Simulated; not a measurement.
# SiH₄S (triplet): trial inputs and their diagnosis at distance Si1–H5 along a hydrogen transfer = 1.801 Å

2 inputs are run for SiH₄S (triplet) as typed; the log has to tell whether the result can be used and what must change.

Method: the settings change from run to run; program: unnamed code, Gaussian basis.

11 further runs of the same task are left out: 1 for a mislabelled method, 10 that didn't finish.

## (1) The system

The geometry derives from fragments relaxed apart (PBE0/def2-TZVP) and kept rigid, so it is no stationary point. A hydrogen atom is moved between rigid fragments.

6 atoms, charge 0, spin multiplicity 3.

Atoms are counted from 1 here; the program's logs count them from 0.

Bond lengths: Si1–H2 1.485 Å, Si1–H3 1.485 Å, Si1–H4 1.485 Å, H5–S6 1.506 Å. Angles: H2–Si1–H3 109.5°, H2–Si1–H4 109.5°, H3–Si1–H4 109.5°.

Coordinates:

```
atom     x (Å)     y (Å)     z (Å)
 Si1  -1.65712   0.00000   0.00000
  H2  -2.15199   1.39971   0.00000
  H3  -2.15199  -0.69985   1.21218
  H4  -2.15199  -0.69985  -1.21218
  H5   0.14388   0.00000   0.00000
  S6   1.64988   0.00000   0.00000
```

## (2) Attempt 1

The input, in.yaml:

```yaml
crystal:
  periodic: [false, false, false]
  atoms:
    - {symbol: Si, position_ang: [-1.657122, 0.000000, 0.000000]}
    - {symbol: H, position_ang: [-2.151994, 1.399708, 0.000000]}
    - {symbol: H, position_ang: [-2.151994, -0.699854, 1.212183]}
    - {symbol: H, position_ang: [-2.151994, -0.699854, -1.212182]}
    - {symbol: H, position_ang: [0.143878, 0.000000, 0.000000]}
    - {symbol: S, position_ang: [1.649878, 0.000000, 0.000000]}
basis:
  gaussian: {orbitals: 6-31G}
magnetization: {spin_polarized: false, initial_magnetization: 2}
correlation: {method: fic_mrcisd_q, electrons: valence, active_space: {window: {electrons: 4, orbitals: 4}, states: [{multiplicity: 3, weights: [1, 1]}], root: 5}}
accuracy: high
```

Command:

```console
dft run in.yaml --threads 1 --pin off --events-out ev --progress --plain --max-ram 2393MiB
```

Standard output:

```text
Error: the active space averages no state 5, counted from zero
```

It took 0.03 s on 1 thread of Arm Neoverse V2, shared host.

What is wrong: The run was refused. The root asked for lies beyond the states averaged. To mend it, average more states or name a lower root.

## (3) Attempt 2

The input, in.yaml:

```yaml
crystal:
  periodic: [false, false, false]
  atoms:
    - {symbol: Si, position_ang: [-0.876949, 0.000000, 0.000000]}
    - {symbol: H, position_ang: [-1.138835, 0.740725, 0.000000]}
    - {symbol: H, position_ang: [-1.138835, -0.370363, 0.641487]}
    - {symbol: H, position_ang: [-1.138835, -0.370363, -0.641487]}
    - {symbol: H, position_ang: [0.076140, 0.000000, 0.000000]}
    - {symbol: S, position_ang: [0.873115, 0.000000, 0.000000]}
basis:
  gaussian: {orbitals: 6-31G}
magnetization: {spin_polarized: false, initial_magnetization: 2}
correlation: {method: ccsdt_q_b, electrons: outside_noble_gas}
scf: {omitted_lower_state_checks: [cluster_reference]}
```

Same command.

Standard output, shortened:

```text
Functional definition: HF
  name "HF"
  cite "Fock, Z. Phys. 61, 126 (1930) doi:10.1007/BF01340294"
  parent pbe
[...]
699 factors; integrals over basis functions are off by at most 2.4e-7 eV
[...]
a density is far from that of the atoms, so the factors are made again for it
758 factors; integrals over basis functions are off by at most 3.0e-8 eV
[...]
mean field -18660.25528872 eV, -685.7517334852 hartree, gradient 7.2e-6 eV, S^2 2.000000; 11 other end points of the search recorded, 0 dependent functions left out
10 core orbitals not correlated: weight in the atoms' cores, before any rotation towards them, 0.999 or more for the frozen orbitals, at most 0.001 for the correlated occupied ones
reference -18660.25528872 eV, -685.7517334852 hartree; 8, 6 occupied and 16, 18 virtual orbitals, 758 factors
second order -2.37504243 eV of doubles, -0.02646924 eV of singles
cycle   1  -2.86788587 eV  change   -4.7e-1 eV  update   5.9e-2
[...]
cycle  17  -3.15421712 eV  change   -6.6e-7 eV  update   8.5e-7
perturbative correction -0.00037094 eV, -0.0000136320 hartree
Total energy: -18663.40987678 eV, -685.8676624582 hartree
Checks for a lower state left out: cluster_reference
```

Run time: 9.5 s. Hardware: 1 thread of Arm Neoverse V2, shared host.

What is wrong: The run converged, which proves nothing about the input. The coordinates are scaled by the bohr-ångström factor. The shortest distance is 0.79 Å, against 1.48 Å in the geometry of step 1. Its energy belongs to another geometry. To mend it, restore the coordinates in ångström.

## (4) Summary

```
attempt                     level      ended                                                   cause    time
      1       MRCISD+Q(4,4)/6-31G    refused      the root asked for lies beyond the states averaged  0.03 s
      2  CCSDT(Q)/B on ROHF/6-31G  converged  the coordinates are scaled by the bohr-ångström factor   9.5 s
```

1 refused, 1 converged. The input that converges on a wrong geometry or spin is the dangerous one: no error points at it, so geometry and ⟨S²⟩ have to be checked.
